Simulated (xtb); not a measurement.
xtb input (GFN1-xTB):

```bash
xtb mol.xyz --gfn 1 --sp --chrg 0 --uhf 0
```
mol.xyz:
```
2

Li    -0.00000000    -0.00000000    -1.36098014
Li     0.00000000     0.00000000     1.36098014
```

Output:

```
           -------------------------------------------------
          |                Calculation Setup                |
           -------------------------------------------------

           -------------------------------------------------
          |                 G F N 1 - x T B                 |
           -------------------------------------------------

        Reference                      10.1021/acs.jctc.7b00118
      * Hamiltonian:
        H0-scaling (s, p, d)           1.850000    2.250000    2.000000
        zeta-weighting                 0.000000
      * Dispersion:
        s8                             2.400000
        a1                             0.630000
        a2                             5.000000
        s9                             0.000000
      * Repulsion:
        kExp                           1.500000
        rExp                           1.000000
      * Coulomb:
        alpha                          2.000000
        third order                    atomic
        anisotropic                    false
      * Halogen bond correction:
        rad-scale                      1.300000
        damping                        0.440000

          ...................................................
          :                      SETUP                      :
          :.................................................:
          :  # basis functions                   8          :
          :  # atomic orbitals                   8          :
          :  # shells                            4          :
          :  # electrons                         2          :
          :  # halogen bonds                     0          :
          :  max. iterations                   250          :
          :  Hamiltonian                  GFN1-xTB          :
          :  restarted?                      false          :
          :  GBSA solvation                  false          :
          :  PC potential                    false          :
          :  electronic temp.          300.0000000     K    :
          :  accuracy                    1.0000000          :
          :  -> integral cutoff          0.2500000E+02      :
          :  -> integral neglect         0.1000000E-07      :
          :  -> SCF convergence          0.1000000E-05 Eh   :
          :  -> wf. convergence          0.2000000E-04 e    :
          :  Broyden damping             0.4000000          :
          :  net charge                          0          :
          :  unpaired electrons                  0          :
          ...................................................

 iter      E             dE          RMSdq      gap      omega  full diag
   1     -0.6990277 -0.699028E+00  0.294E+00    1.84       0.0  T
   2     -0.6990277 -0.209257E-07  0.176E+00    1.85       1.0  T
   3     -0.6990277 -0.117395E-07  0.106E-04    1.85     664.3  T
   4     -0.6990277 -0.222045E-15  0.306E-11    1.85  100000.0  T

   *** convergence criteria satisfied after 4 iterations ***

         #    Occupation            Energy/Eh            Energy/eV
      -------------------------------------------------------------
         1        2.0000           -0.3517839              -9.5725 (HOMO)
         2                         -0.2839502              -7.7267 (LUMO)
         3                         -0.2690295              -7.3207
         4                         -0.2690295              -7.3207
         5                         -0.0641771              -1.7463
         6                          0.1317982               3.5864
       ...                                ...                  ...
         8                          1.9448680              52.9226
      -------------------------------------------------------------
                  HL-Gap            0.0678336 Eh            1.8458 eV
             Fermi-level           -0.3178670 Eh           -8.6496 eV

 SCC (total)                   0 d,  0 h,  0 min,  0.001 sec
 SCC setup                      ...        0 min,  0.000 sec (  9.803%)
 Dispersion                     ...        0 min,  0.000 sec (  3.745%)
 classical contributions        ...        0 min,  0.000 sec (  1.554%)
 integral evaluation            ...        0 min,  0.000 sec ( 19.193%)
 iterations                     ...        0 min,  0.000 sec ( 43.138%)
 molecular gradient             ...        0 min,  0.000 sec ( 16.445%)
 printout                       ...        0 min,  0.000 sec (  5.598%)

         :::::::::::::::::::::::::::::::::::::::::::::::::::::
         ::                     SUMMARY                     ::
         :::::::::::::::::::::::::::::::::::::::::::::::::::::
         :: total energy              -0.698641054098 Eh    ::
         :: gradient norm              0.017778355365 Eh/a0 ::
         :: HOMO-LUMO gap              1.845847218246 eV    ::
         ::.................................................::
         :: SCC energy                -0.699027727845 Eh    ::
         :: -> electrostatic           0.000029675287 Eh    ::
         :: repulsion energy           0.000579407863 Eh    ::
         :: dispersion energy         -0.000192734116 Eh    ::
         :: halogen bond corr.         0.000000000000 Eh    ::
         :: add. restraining           0.000000000000 Eh    ::
         :: total charge               0.000000000000 e     ::
         :::::::::::::::::::::::::::::::::::::::::::::::::::::

           -------------------------------------------------
          |                Property Printout                |
           -------------------------------------------------

    * Orbital Energies and Occupations

         #    Occupation            Energy/Eh            Energy/eV
      -------------------------------------------------------------
         1        2.0000           -0.3517839              -9.5725 (HOMO)
         2                         -0.2839502              -7.7267 (LUMO)
         3                         -0.2690295              -7.3207
         4                         -0.2690295              -7.3207
         5                         -0.0641771              -1.7463
         6                          0.1317982               3.5864
         7                          0.1317982               3.5864
         8                          1.9448680              52.9226
      -------------------------------------------------------------
                  HL-Gap            0.0678336 Eh            1.8458 eV
             Fermi-level           -0.3178670 Eh           -8.6496 eV

  Mulliken/CM5 charges         n(s)   n(p)   n(d)
     1Li    0.00000  0.00000   0.792  0.208  0.000
     2Li    0.00000  0.00000   0.792  0.208  0.000

Wiberg/Mayer (AO) data.
largest (>0.10) Wiberg bond orders for each atom

 ---------------------------------------------------------------------------
     #   Z sym  total        # sym  WBO       # sym  WBO       # sym  WBO
 ---------------------------------------------------------------------------
     1   3 Li   1.000 --     2 Li   1.000
     2   3 Li   1.000 --     1 Li   1.000
 ---------------------------------------------------------------------------

Topologies differ in total number of bonds
Writing topology from bond orders to xtbtopo.mol

 dipole moment from electron density (au)
     X       Y       Z
  -0.0000   0.0000   0.0000  total (Debye):    0.000

           -------------------------------------------------
          | TOTAL ENERGY               -0.698641054098 Eh   |
          | GRADIENT NORM               0.017778355365 Eh/α |
          | HOMO-LUMO GAP               1.845847218246 eV   |
           -------------------------------------------------

------------------------------------------------------------------------
Note: The following floating-point exceptions are signalling: IEEE_DENORMAL
normal termination of xtb
------------------------------------------------------------------------
 total:
 SCF:
```
